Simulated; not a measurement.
# SiPH3+ (quartet): one geometry, many settings

What do other methods and options give for SiPH3+ (quartet) at this geometry, and how long do they take?

Computed with an electronic-structure code, Gaussian basis. Level: the settings change from run to run.

30 further runs of the same task are left out: 2 for a known fault of the program, 11 that didn't finish, 17 set aside as unsound or not needed. Runs told in other sessions of the task aren't counted.

### 1 The system

The geometry is a PBE0/def2-TZVP stationary point (not a proven minimum) of the parent state, kept for this charge and spin.

5 atoms, charge 1, spin multiplicity 4.

Atoms are counted from 1 here; the program's logs count them from 0.

Bond lengths: Si1–P2 2.245 Å, Si1–H3 1.489 Å, Si1–H4 1.489 Å, Si1–H5 1.489 Å. Angles: P2–Si1–H3 110.2°, P2–Si1–H4 110.2°, P2–Si1–H5 110.2°, H3–Si1–H4 108.7°, H3–Si1–H5 108.7°, H4–Si1–H5 108.7°.

### 2 CASSCF(5,4)/6-31G*

Contents of in.yaml:

```yaml
crystal:
  periodic: [false, false, false]
  atoms:
    - {symbol: Si, position_ang: [-1.095022, -0.008048, 0.002339]}
    - {symbol: P, position_ang: [1.149978, 0.008452, -0.002457]}
    - {symbol: H, position_ang: [-1.619119, 1.385319, 0.005761]}
    - {symbol: H, position_ang: [-1.601124, -0.712390, 1.212266]}
    - {symbol: H, position_ang: [-1.606323, -0.708402, -1.207717]}
basis:
  gaussian: {orbitals: "6-31G*"}
total_charge: 1
magnetization: {spin_polarized: false, initial_magnetization: 3}
correlation: {active_space: {window: {electrons: 5, orbitals: 4}, states: [{multiplicity: 4, weights: [1, 0.5]}], root: 1}}
```

The run is started by

```
> dft run in.yaml --threads 1 --pin off --events-out ev --progress --plain --max-ram 2393MiB
```

Standard output:

```text
Functional definition: HF
  name "HF"
  cite "Fock, Z. Phys. 61, 126 (1930) doi:10.1007/BF01340294"
  parent pbe
  exchange = exact_x
  correlation = 0
800 factors; integrals over basis functions are off by at most 2.0e-7 eV
mean field evaluation 1: about -17169.5016 eV, gradient 1.0e1 eV
mean field evaluation 2: about -17169.5440 eV, gradient 1.0e1 eV
mean field evaluation 4: about -17170.8341 eV, gradient 1.5e0 eV
mean field evaluation 8: about -17170.8717 eV, gradient 3.1e-1 eV
mean field -17170.87578713 eV, -631.0180463394 hartree, gradient 1.4e-6 eV, S^2 3.750000; 0 other end points of the search recorded, 0 dependent functions left out
reference -17170.87578713 eV, -631.0180463394 hartree; 17, 14 occupied and 27, 30 virtual orbitals, 800 factors
state -17170.55952077 eV, -631.0064237652 hartree
state -17166.72204586 eV, -630.8653991633 hartree
Total energy: -17166.72204586 eV, -630.8653991633 hartree
```

It took 1.7 s on 1 thread of Arm Neoverse V1, shared host.

From the report: 4 determinants; active occupations (of the averaged states) 1.67, 1.33, 1.00, 1.00.

### 3 BCCD on ROHF/6-31G

Edit in.yaml of step 2 so:

```diff
@@ -9,5 +9,6 @@
 basis:
-  gaussian: {orbitals: "6-31G*"}
+  gaussian: {orbitals: 6-31G}
 total_charge: 1
 magnetization: {spin_polarized: false, initial_magnetization: 3}
-correlation: {active_space: {window: {electrons: 5, orbitals: 4}, states: [{multiplicity: 4, weights: [1, 0.5]}], root: 1}}
+correlation: {method: bccd, electrons: outside_noble_gas}
+output: {forces: true}
```

The command is unchanged.

Standard output (excerpt; [...] marks lines left out):

```text
Functional definition: HF
  name "HF"
  cite "Fock, Z. Phys. 61, 126 (1930) doi:10.1007/BF01340294"
  parent pbe
[...]
376 factors; integrals over basis functions are off by at most 1.8e-4 eV
[...]
mean field -17169.28548068 eV, -630.9596036554 hartree, gradient 4.9e-6 eV, S^2 3.750000; 0 other end points of the search recorded, 0 dependent functions left out
[...]
10 core orbitals not correlated: weight in the atoms' cores, before any rotation towards them, 1.000 or more for the frozen orbitals, at most 0.000 for the correlated occupied ones
reference -17169.28548068 eV, -630.9596036554 hartree; 7, 4 occupied and 15, 18 virtual orbitals, 376 factors
second order -1.85603991 eV of doubles, -0.01507843 eV of singles
cycle   1  -2.35049034 eV  change   -4.8e-1 eV  update   6.1e-2
[...]
cycle  11  -2.59312401 eV  change   -2.6e-6 eV  update   2.1e-6
[...]
Total energy: -17171.87860469 eV, -631.0548992050 hartree
Atom 0 at    -1.095022    -0.008048     0.002339 Å, force    -3.636115    -0.026719     0.007768 eV/Å
Atom 1 at     1.149978     0.008452    -0.002457 Å, force     2.235889     0.016433    -0.004776 eV/Å
Atom 2 at    -1.619119     1.385319     0.005761 Å, force     0.462929     0.522699    -0.000133 eV/Å
Atom 3 at    -1.601124    -0.712390     1.212266 Å, force     0.469615    -0.256948     0.448286 eV/Å
Atom 4 at    -1.606323    -0.708402    -1.207717 Å, force     0.467682    -0.255466    -0.451144 eV/Å
Dipole moment:     0.235051     0.001727    -0.000502 e Å
```

Wall time 1.3 s (1 thread of Arm Neoverse V1, shared host).

From the report: correlation -2.5931 eV; largest double amplitude 0.05.

### 4 HF (ROHF)/cc-pVDZ

Edit in.yaml of step 3 so:

```diff
@@ -9,6 +9,6 @@
 basis:
-  gaussian: {orbitals: 6-31G}
+  gaussian: {orbitals: cc-pVDZ}
 total_charge: 1
 magnetization: {spin_polarized: false, initial_magnetization: 3}
-correlation: {method: bccd, electrons: outside_noble_gas}
-output: {forces: true}
+hamiltonian: {xc: hf}
+output: {orbitals: {seedname: orbitals}}
```

Same command.

Standard output:

```text
Functional definition: HF
  name "HF"
  cite "Fock, Z. Phys. 61, 126 (1930) doi:10.1007/BF01340294"
  parent pbe
  exchange = exact_x
  correlation = 0
503 factors; integrals over basis functions are off by at most 1.0e-3 eV
mean field evaluation 1: about -17170.4554 eV, gradient 1.1e1 eV
mean field evaluation 2: about -17170.4589 eV, gradient 1.1e1 eV
mean field evaluation 4: about -17171.7911 eV, gradient 1.6e0 eV
mean field evaluation 8: about -17171.8340 eV, gradient 1.1e-1 eV
mean field -17171.83449029 eV, -631.0532780306 hartree, gradient 7.6e-6 eV, S^2 3.750000; 0 other end points of the search recorded, 0 dependent functions left out
reference -17171.83449029 eV, -631.0532780306 hartree; 17, 14 occupied and 34, 37 virtual orbitals, 503 factors
Total energy: -17171.83449029 eV, -631.0532780306 hartree
```

It took 0.42 s on 1 thread of Arm Neoverse V1, shared host.

### 5 HF (ROHF)/STO-3G

Edit in.yaml of step 4 so:

```diff
@@ -9,3 +9,3 @@
 basis:
-  gaussian: {orbitals: cc-pVDZ}
+  gaussian: {orbitals: STO-3G}
 total_charge: 1
@@ -13,2 +13,2 @@
 hamiltonian: {xc: hf}
-output: {orbitals: {seedname: orbitals}}
+output: {forces: true, orbitals: {seedname: orbitals}}
```

Same command.

Standard output (excerpt; [...] marks lines left out):

```text
Functional definition: HF
  name "HF"
  cite "Fock, Z. Phys. 61, 126 (1930) doi:10.1007/BF01340294"
  parent pbe
[...]
225 factors; integrals over basis functions are off by at most 3.4e-5 eV
[...]
mean field -16980.33736248 eV, -624.0158883849 hartree, gradient 1.4e-5 eV, S^2 3.750000; 0 other end points of the search recorded, 0 dependent functions left out
[...]
reference -16980.33736248 eV, -624.0158883849 hartree; 17, 14 occupied and 4, 7 virtual orbitals, 225 factors
Total energy: -16980.33736248 eV, -624.0158883849 hartree
Atom 0 at    -1.095022    -0.008048     0.002339 Å, force    -4.646462    -0.034142     0.009926 eV/Å
Atom 1 at     1.149978     0.008452    -0.002457 Å, force     0.736986     0.005417    -0.001574 eV/Å
Atom 2 at    -1.619119     1.385319     0.005761 Å, force     1.312474    -1.258292    -0.004893 eV/Å
Atom 3 at    -1.601124    -0.712390     1.212266 Å, force     1.296142     0.645318    -1.099759 eV/Å
Atom 4 at    -1.606323    -0.708402    -1.207717 Å, force     1.300860     0.641699     1.096300 eV/Å
Dipole moment:     0.425480     0.003127    -0.000909 e Å
```

Run time: 0.15 s. Hardware: 1 thread of Arm Neoverse V1, shared host.

### 6 NEVPT2(9,6)/cc-pVDZ

Edit in.yaml of step 5 so:

```diff
@@ -9,6 +9,6 @@
 basis:
-  gaussian: {orbitals: STO-3G}
+  gaussian: {orbitals: cc-pVDZ}
 total_charge: 1
 magnetization: {spin_polarized: false, initial_magnetization: 3}
-hamiltonian: {xc: hf}
-output: {forces: true, orbitals: {seedname: orbitals}}
+correlation: {method: sc_nevpt2, electrons: outside_noble_gas, active_space: {window: {electrons: 9, orbitals: 6}}}
+output: {forces: true}
```

Same command.

Standard output (excerpt; [...] marks lines left out):

```text
Functional definition: HF
  name "HF"
  cite "Fock, Z. Phys. 61, 126 (1930) doi:10.1007/BF01340294"
  parent pbe
[...]
503 factors; integrals over basis functions are off by at most 1.0e-3 eV
[...]
mean field -17171.83449029 eV, -631.0532780306 hartree, gradient 2.5e-6 eV, S^2 3.750000; 0 other end points of the search recorded, 0 dependent functions left out
reference -17171.83449029 eV, -631.0532780306 hartree; 17, 14 occupied and 34, 37 virtual orbitals, 503 factors
state -17171.83732275 eV, -631.0533821218 hartree
state -17171.83732275 eV, -631.0533821218 hartree; corrected -17175.91460114 eV, -631.2032193388 hartree
WARN: 2 active orbitals are nearly empty or full. The corrections depend on them more than the energy does, and are more stable in an active space without them
[...]
WARN: the results are in doubt because close orbitals or states may skew the forces
Total energy: -17175.91460114 eV, -631.2032193388 hartree
Atom 0 at    -1.095022    -0.008048     0.002339 Å, force    -4.151536    -0.030103     0.008870 eV/Å
Atom 1 at     1.149978     0.008452    -0.002457 Å, force     1.851911     0.013788    -0.003956 eV/Å
Atom 2 at    -1.619119     1.385319     0.005761 Å, force     0.766346     0.077389    -0.001519 eV/Å
Atom 3 at    -1.601124    -0.712390     1.212266 Å, force     0.766774    -0.030640     0.060974 eV/Å
Atom 4 at    -1.606323    -0.708402    -1.207717 Å, force     0.766504    -0.030434    -0.064369 eV/Å
Dipole moment:     0.221733     0.001691    -0.000474 e Å
In doubt: close orbitals or states may skew the forces
```

Run time: 1.4 s. Hardware: 1 thread of Arm Neoverse V1, shared host.

From the report: 12 determinants; active occupations 2.00, 2.00, 2.00, 1.00, 1.00, 1.00. The program marks this result as in doubt; its last lines say why.

### 7 HF (UHF)/cc-pVDZ

Edit in.yaml of step 6 so:

```diff
@@ -11,4 +11,5 @@
 total_charge: 1
-magnetization: {spin_polarized: false, initial_magnetization: 3}
-correlation: {method: sc_nevpt2, electrons: outside_noble_gas, active_space: {window: {electrons: 9, orbitals: 6}}}
-output: {forces: true}
+magnetization: {spin_polarized: true, initial_magnetization: 3}
+hamiltonian: {xc: hf}
+scf: {lower_state_search: off}
+output: {forces: true, orbitals: {seedname: orbitals}}
```

The command is unchanged.

Standard output (excerpt; [...] marks lines left out):

```text
Functional definition: HF
  name "HF"
  cite "Fock, Z. Phys. 61, 126 (1930) doi:10.1007/BF01340294"
  parent pbe
[...]
503 factors; integrals over basis functions are off by at most 1.0e-3 eV
[...]
mean field -17171.86645300 eV, -631.0544526387 hartree, gradient 2.5e-6 eV, S^2 3.754444; 0 other end points of the search recorded, 0 dependent functions left out
[...]
reference -17171.86645300 eV, -631.0544526387 hartree; 17, 14 occupied and 34, 37 virtual orbitals, 503 factors
Total energy: -17171.86645300 eV, -631.0544526387 hartree
Atom 0 at    -1.095022    -0.008048     0.002339 Å, force    -4.347279    -0.031945     0.009287 eV/Å
Atom 1 at     1.149978     0.008452    -0.002457 Å, force     1.873446     0.013769    -0.004002 eV/Å
Atom 2 at    -1.619119     1.385319     0.005761 Å, force     0.824398     0.035197    -0.001713 eV/Å
Atom 3 at    -1.601124    -0.712390     1.212266 Å, force     0.824771    -0.008552     0.023452 eV/Å
Atom 4 at    -1.606323    -0.708402    -1.207717 Å, force     0.824663    -0.008469    -0.027023 eV/Å
Dipole moment:     0.317779     0.002335    -0.000679 e Å
Checks for a lower state left out: stability, starts, cluster_reference, orbital_swaps, neighbouring_geometries, increment
```

Run time: 0.51 s. Hardware: 1 thread of Arm Neoverse V1, shared host.

From the report: ⟨S²⟩ of the determinant 3.754 (pure quartet: 3.75).

### 8 MP2 on UHF/def2-mTZVP

Edit in.yaml of step 7 so:

```diff
@@ -9,7 +9,5 @@
 basis:
-  gaussian: {orbitals: cc-pVDZ}
+  gaussian: {orbitals: def2-mTZVP}
 total_charge: 1
 magnetization: {spin_polarized: true, initial_magnetization: 3}
-hamiltonian: {xc: hf}
-scf: {lower_state_search: off}
-output: {forces: true, orbitals: {seedname: orbitals}}
+correlation: {method: mp2, electrons: outside_noble_gas}
```

The command is unchanged.

Standard output:

```text
Functional definition: HF
  name "HF"
  cite "Fock, Z. Phys. 61, 126 (1930) doi:10.1007/BF01340294"
  parent pbe
  exchange = exact_x
  correlation = 0
465 factors; integrals over basis functions are off by at most 9.1e-4 eV
mean field evaluation 1: about -17170.5454 eV, gradient 9.4e0 eV
mean field evaluation 2: about -17170.5479 eV, gradient 9.4e0 eV
mean field evaluation 4: about -17171.8091 eV, gradient 1.2e0 eV
mean field evaluation 8: about -17171.8564 eV, gradient 2.8e-2 eV
mean field -17171.85641563 eV, -631.0540837720 hartree, gradient 2.6e-6 eV, S^2 3.754324; 0 other end points of the search recorded, 0 dependent functions left out
10 core orbitals not correlated: weight in the atoms' cores, before any rotation towards them, 1.000 or more for the frozen orbitals, at most 0.000 for the correlated occupied ones
reference -17171.85641563 eV, -631.0540837720 hartree; 7, 4 occupied and 36, 39 virtual orbitals, 465 factors
second order -3.63034927 eV of doubles, -0.00000000 eV of singles
Total energy: -17175.48676490 eV, -631.1874966470 hartree
```

Wall time 0.39 s (1 thread of Arm Neoverse V1, shared host).

From the report: ⟨S²⟩ of the determinant 3.754 (pure quartet: 3.75).

### 9 BCCD(T)/cc-pVDZ

Edit in.yaml of step 8 so:

```diff
@@ -9,5 +9,7 @@
 basis:
-  gaussian: {orbitals: def2-mTZVP}
+  gaussian: {orbitals: cc-pVDZ}
 total_charge: 1
-magnetization: {spin_polarized: true, initial_magnetization: 3}
-correlation: {method: mp2, electrons: outside_noble_gas}
+magnetization: {spin_polarized: false, initial_magnetization: 3}
+hamiltonian: {xc: {name: PBE}}
+correlation: {method: bccd_t, electrons: valence}
+scf: {lower_state_search: off}
```

The command is unchanged.

Standard output (excerpt; [...] marks lines left out):

```text
Functional definition: PBE
  name "PBE"
  cite "Perdew, Burke & Ernzerhof, Phys. Rev. Lett. 77, 3865 (1996) doi:10.1103/PhysRevLett.77.3865"
  parent pbe
[...]
503 factors; integrals over basis functions are off by at most 1.0e-3 eV
[...]
mean field -17194.66648361 eV, -631.8923383089 hartree, gradient 5.8e-6 eV, S^2 3.750000; 0 other end points of the search recorded, 0 dependent functions left out
10 core orbitals not correlated: weight in the atoms' cores, before any rotation towards them, 1.000 or more for the frozen orbitals, at most 0.000 for the correlated occupied ones
reference -17171.11557766 eV, -631.0268584790 hartree; 7, 4 occupied and 34, 37 virtual orbitals, 503 factors
second order -4.72094320 eV of doubles, -0.41020525 eV of singles
cycle   1  -5.81480589 eV  change   -6.9e-1 eV  update   6.6e-2
[...]
cycle  10  -6.06440038 eV  change    2.6e-6 eV  update   6.5e-6
perturbative correction -0.13890433 eV, -0.0051046400 hartree
Total energy: -17177.31888237 eV, -631.2548257222 hartree
Checks for a lower state left out: stability, starts, cluster_reference, orbital_swaps, neighbouring_geometries, increment
```

Wall time 2.3 s (1 thread of Arm Neoverse V1, shared host).

From the report: correlation -6.2033 eV; largest double amplitude 0.04.

### 10 BCCD(T) on UHF/cc-pVDZ

Edit in.yaml of step 9 so:

```diff
@@ -11,5 +11,4 @@
 total_charge: 1
-magnetization: {spin_polarized: false, initial_magnetization: 3}
-hamiltonian: {xc: {name: PBE}}
-correlation: {method: bccd_t, electrons: valence}
-scf: {lower_state_search: off}
+magnetization: {spin_polarized: true, initial_magnetization: 3}
+correlation: {method: bccd_t, electrons: outside_noble_gas, diis_vectors: 1}
+accuracy: high
```

Launched as before.

Standard output (excerpt; [...] marks lines left out):

```text
Functional definition: HF
  name "HF"
  cite "Fock, Z. Phys. 61, 126 (1930) doi:10.1007/BF01340294"
  parent pbe
[...]
1133 factors; integrals over basis functions are off by at most 3.6e-9 eV
[...]
mean field -17171.86651139 eV, -631.0544547845 hartree, gradient 1.4e-8 eV, S^2 3.754444; 2 other end points of the search recorded, 0 dependent functions left out
determinant -17171.86651139 eV, -631.0544547845 hartree, with singles and doubles -17177.32524939 eV, -631.2550597059 hartree
determinant -17169.06429331 eV, -630.9514751693 hartree, with singles and doubles -17174.56589836 eV, -631.1536554257 hartree
determinant -17169.03709268 eV, -630.9504755647 hartree, with singles and doubles -17174.54535652 eV, -631.1529005270 hartree
10 core orbitals not correlated: weight in the atoms' cores, before any rotation towards them, 1.000 or more for the frozen orbitals, at most 0.000 for the correlated occupied ones
reference -17171.86651139 eV, -631.0544547845 hartree; 7, 4 occupied and 34, 37 virtual orbitals, 1133 factors
second order -4.32707736 eV of doubles, -0.00000000 eV of singles
cycle   1  -5.45660285 eV  change    2.1e-3 eV  update   6.4e-3
[...]
cycle  27  -5.45423860 eV  change  -2.1e-10 eV  update  5.9e-10
perturbative correction -0.13871594 eV, -0.0050977166 hartree
Total energy: -17177.45946592 eV, -631.2599920725 hartree
```

Run time: 7.5 s. Hardware: 1 thread of Arm Neoverse V1, shared host.

From the report: ⟨S²⟩ of the determinant 3.754 (pure quartet: 3.75); correlation -5.5930 eV; largest double amplitude 0.04.

### 11 The runs in one table

Where basis and cores are those of an earlier UCCSDT(Q)/cc-pVDZ run (-17177.4971 eV), and the records show the same count of frozen orbitals and kind of state, the miss against it is given; a blank cell means that this couldn't be shown. † marks a result that the program doubts.

| level | correlated | functions | energy (eV) | from UCCSDT(Q) (meV) | time |
| --- | --- | --- | --- | --- | --- |
| CASSCF(5,4)/6-31G* (excited root 1 of an average) |  | 44 | -17166.7220 |  | 1.7 s |
| BCCD on ROHF/6-31G | outside noble gas | 32 | -17171.8786 |  | 1.3 s |
| HF (ROHF)/cc-pVDZ |  | 51 | -17171.8345 | 5662.6 | 0.42 s |
| HF (ROHF)/STO-3G |  | 21 | -16980.3374 |  | 0.15 s |
| NEVPT2(9,6)/cc-pVDZ † | outside noble gas | 51 | -17175.9146 | 1582.5 | 1.4 s |
| HF (UHF)/cc-pVDZ |  | 51 | -17171.8665 | 5630.7 | 0.51 s |
| MP2 on UHF/def2-mTZVP | outside noble gas | 53 | -17175.4868 |  | 0.39 s |
| BCCD(T)/cc-pVDZ (on PBE orbitals) | valence | 51 | -17177.3189 | 178.3 | 2.3 s |
| BCCD(T) on UHF/cc-pVDZ | outside noble gas | 51 | -17177.4595 | 37.7 | 7.5 s |

### 12 What came out

| quantity | value |
| --- | --- |
| runs | 9 |
| quickest | HF (ROHF)/STO-3G, 0.15 s |
| slowest | BCCD(T) on UHF/cc-pVDZ, 7.5 s |

Total energies in different bases, with other cores or another treatment of relativity can't be set against each other. BCCD(T) on UHF/cc-pVDZ took 50 times as long as HF (ROHF)/STO-3G; the jobs differ in more than the method. Among the correlated runs with a miss given, it spans +38 to +1583 meV. Hartree-Fock, CASSCF and CASCI lack dynamic correlation by design. Cores frozen from Kohn-Sham orbitals shift the total energy.
